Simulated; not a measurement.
# HgH2: single points with varied inputs

Aim: run HgH2 under a spread of inputs, and see what each costs and gives.

Program: an electronic-structure code, Gaussian basis. Level of theory: the settings change from run to run. These are calculated values, not measurements.

## Step 1: The molecule

The structure was relaxed beforehand with r2SCAN-D4 in a triple-zeta def2 set. Hg takes a core potential in def2 sets; no spin-orbit term is included.

3 atoms, charge 0, spin multiplicity 1.

Atoms are counted from 1 here; the program's logs count them from 0.

Bond lengths: Hg1–H2 1.646 Å, Hg1–H3 1.646 Å. Angles: H2–Hg1–H3 180.0°.

## Step 2: PBE0/def2-SVPD

Set apart from the defaults: unrestricted orbitals.

Input file in.yaml:

```yaml
crystal:
  periodic: [false, false, false]
  atoms:
    - {symbol: Hg, position_ang: [-0.000152, -0.000086, -0.000019]}
    - {symbol: H, position_ang: [-0.018475, -0.022898, 1.645840]}
    - {symbol: H, position_ang: [0.018628, 0.022985, -1.645822]}
basis:
  gaussian: {orbitals: def2-SVPD}
magnetization: {spin_polarized: true, initial_magnetization: 0}
hamiltonian: {xc: {name: PBE0}}
scf: {omitted_lower_state_checks: [starts]}
```

Run with:

```bash
$ dft run in.yaml --threads 4 --pin off --events-out ev --progress --plain --max-ram 3916MiB
```

Output:

```text
Functional definition: PBE0
  name "PBE0"
  cite "Adamo & Barone, J. Chem. Phys. 110, 6158 (1999) doi:10.1063/1.478522"
  cite "Perdew, Burke & Ernzerhof, Phys. Rev. Lett. 77, 3865 (1996) doi:10.1103/PhysRevLett.77.3865"
  parent pbe
  parameter a = 0.25
  parameter kappa = 0.804
  parameter beta = 0.06672455060314922
  exchange = (1 - a)*pbe_x(kappa = kappa, mu = beta*pi^2/3) + a*exact_x
  correlation = pbe_c(beta = beta)
these checks for a lower state are left out or cut short: starts
492 factors; their error is unknown
mean field evaluation 1: about -4207.3152 eV, gradient 1.1e1 eV
mean field evaluation 2: about -4207.4556 eV, gradient 1.0e1 eV
mean field evaluation 4: about -4207.8615 eV, gradient 6.8e-2 eV
mean field evaluation 8: about -4207.9947 eV, gradient 7.6e-4 eV
mean field -4207.99467627 eV, -154.6409520717 hartree, gradient 3.0e-6 eV, S^2 0.000000; 0 other end points of the search recorded, 0 dependent functions left out
reference -4207.99469972 eV, -154.6409529333 hartree; 11, 11 occupied and 40, 40 virtual orbitals, 492 factors
Total energy: -4207.99469972 eV, -154.6409529333 hartree
Checks for a lower state left out: starts
```

It took 0.71 s on 4 threads of Intel Xeon at 2.50GHz, shared host.

⟨S²⟩ 0.000.

## Step 3: PBE0/def2-SVPD

This run has multiplicity 3, finite nuclei, the search for lower states set to off.

Input file in.yaml:

```yaml
crystal:
  periodic: [false, false, false]
  atoms:
    - {symbol: Hg, position_ang: [-0.000152, -0.000086, -0.000019]}
    - {symbol: H, position_ang: [-0.018475, -0.022898, 1.645840]}
    - {symbol: H, position_ang: [0.018628, 0.022985, -1.645822]}
basis:
  gaussian: {orbitals: def2-SVPD, nuclear_model: gaussian}
magnetization: {spin_polarized: true, initial_magnetization: 2}
hamiltonian: {xc: {name: PBE0}}
scf: {lower_state_search: off}
```

The command is unchanged.

Output, shortened:

```text
Functional definition: PBE0
  name "PBE0"
  cite "Adamo & Barone, J. Chem. Phys. 110, 6158 (1999) doi:10.1063/1.478522"
  cite "Perdew, Burke & Ernzerhof, Phys. Rev. Lett. 77, 3865 (1996) doi:10.1103/PhysRevLett.77.3865"
  parent pbe
[...]
492 factors; their error is unknown
[...]
mean field -4202.08807083 eV, -154.4238883255 hartree, gradient 6.3e-6 eV, S^2 2.017582; 0 other end points of the search recorded, 0 dependent functions left out
reference -4202.08809565 eV, -154.4238892374 hartree; 12, 10 occupied and 39, 41 virtual orbitals, 492 factors
Total energy: -4202.08809565 eV, -154.4238892374 hartree
Checks for a lower state left out: stability, starts, cluster_reference, orbital_swaps, neighbouring_geometries, increment
```

Run time: 0.66 s. Hardware: 4 threads of Intel Xeon at 2.50GHz, shared host.

⟨S²⟩ 2.018.

## Step 4: RPA/def2-mTZVPP

Set apart from the defaults: atoms shaken by 0.03 Å, correlated electrons set to all.

Input file in.yaml:

```yaml
crystal:
  periodic: [false, false, false]
  atoms:
    - {symbol: Hg, position_ang: [-0.004438, -0.013076, -0.009309]}
    - {symbol: H, position_ang: [-0.039238, -0.010406, 1.655969]}
    - {symbol: H, position_ang: [0.051352, 0.030154, -1.628818]}
basis:
  gaussian: {orbitals: def2-mTZVPP}
hamiltonian: {xc: {name: HSE06}}
correlation: {method: rpa, electrons: all}
```

Launched as before.

Output, shortened:

```text
Functional definition: HSE06
  name "HSE06"
  cite "Heyd, Scuseria & Ernzerhof, J. Chem. Phys. 118, 8207 (2003) doi:10.1063/1.1564060"
  cite "Krukau, Vydrov, Izmaylov & Scuseria, J. Chem. Phys. 125, 224106 (2006) doi:10.1063/1.2404663"
  cite "Heyd & Scuseria, J. Chem. Phys. 120, 7274 (2004) doi:10.1063/1.1668634"
  cite "Ernzerhof & Perdew, J. Chem. Phys. 109, 3313 (1998) doi:10.1063/1.476928"
  cite "Perdew, Burke & Ernzerhof, Phys. Rev. Lett. 77, 3865 (1996) doi:10.1103/PhysRevLett.77.3865"
  parent pbe
[...]
  # The whole range is PBE's own exchange, as in plane waves. The composition of these papers is wPBEh.
[...]
499 factors; integrals over basis functions are off by at most 9.9e-4 eV
45 factors; integrals over basis functions are off by at most 1.1e-5 eV
[...]
mean field -4208.20139819 eV, -154.6485489620 hartree, gradient 8.0e-6 eV, S^2 0.000000; 0 other end points of the search recorded, 0 dependent functions left out
reference -4180.56448282 eV, -153.6329110552 hartree; 11, 11 occupied and 35, 35 virtual orbitals, 499 factors
Total energy: -4188.69106335 eV, -153.9315573814 hartree
```

It took 1.3 s on 4 threads of Intel Xeon at 2.50GHz, shared host.

## Step 5: r2SCAN50/def2-SVPD

Set apart from the defaults: unrestricted orbitals, atoms shaken by 0.15 Å, D3(BJ) dispersion.

Input file in.yaml:

```yaml
crystal:
  periodic: [false, false, false]
  atoms:
    - {symbol: Hg, position_ang: [0.102656, -0.004071, -0.150786]}
    - {symbol: H, position_ang: [-0.165486, -0.263592, 1.552477]}
    - {symbol: H, position_ang: [0.066101, -0.199309, -1.556405]}
basis:
  gaussian: {orbitals: def2-SVPD}
magnetization: {spin_polarized: true, initial_magnetization: 0}
hamiltonian: {xc: {name: r2SCAN50}, dispersion: d3bj}
scf: {omitted_lower_state_checks: [starts]}
output: {forces: true}
```

The command is unchanged.

Output, shortened:

```text
Warning: the engine holds no damping parameters fitted to this dispersion correction and functional, so the run takes those fitted to r2scan50 beside the three-body term, which d3bj leaves out (hamiltonian.dispersion, under Limitations)
Functional definition: r2SCAN50
  name "r2SCAN50"
  cite "Bursch, Neugebauer, Ehlert & Grimme, J. Chem. Phys. 156, 134105 (2022) doi:10.1063/5.0086040"
  cite "Furness, Kaplan, Ning, Perdew & Sun, J. Phys. Chem. Lett. 11, 8208 (2020) doi:10.1021/acs.jpclett.0c02405"
  cite "Furness, Kaplan, Ning, Perdew & Sun, J. Phys. Chem. Lett. 11, 9248 (2020) doi:10.1021/acs.jpclett.0c03077"
  parent r2scan
[...]
485 factors; integrals over basis functions are off by at most 1.3e-3 eV
[...]
mean field -4206.06662525 eV, -154.5700975035 hartree, gradient 1.2e-5 eV, S^2 0.000000; 0 other end points of the search recorded, 0 dependent functions left out
[...]
reference -4206.06663243 eV, -154.5700977674 hartree; 11, 11 occupied and 40, 40 virtual orbitals, 485 factors
Total energy: -4206.07449992 eV, -154.5703868923 hartree
Atom 0 at     0.102656    -0.004071    -0.150786 Å, force    -0.749332    -0.548773     6.567823 eV/Å
Atom 1 at    -0.165486    -0.263592     1.552477 Å, force     0.468137     0.675043    -0.699590 eV/Å
Atom 2 at     0.066101    -0.199309    -1.556405 Å, force     0.281196    -0.126271    -5.868232 eV/Å
Dipole moment:     0.055551     0.074131    -0.144198 e Å
Checks for a lower state left out: starts
```

It took 2.2 s on 4 threads of Intel Xeon at 2.50GHz, shared host.

Largest force 6.633 eV/Å, dipole 0.82 D, ⟨S²⟩ 0.000.

## Step 6: The runs in one table

| level | charge | multiplicity | geometry | functions | energy (eV) | time |
| --- | --- | --- | --- | --- | --- | --- |
| PBE0/def2-SVPD | 0 | 1 | relaxed | 51 | -4207.995 | 0.71 s |
| PBE0/def2-SVPD | 0 | 3 | relaxed | 51 | -4202.088 | 0.66 s |
| RPA/def2-mTZVPP | 0 | 1 | shaken | 46 | -4188.691 | 1.3 s |
| r2SCAN50/def2-SVPD | 0 | 1 | shaken | 51 | -4206.074 | 2.2 s |

## Step 7: Summary of results

```
quantity                      value
    runs                          4
quickest     PBE0/def2-SVPD, 0.66 s
 slowest  r2SCAN50/def2-SVPD, 2.2 s
```

**Reading.** The jobs differ in tasks and options as well as level.
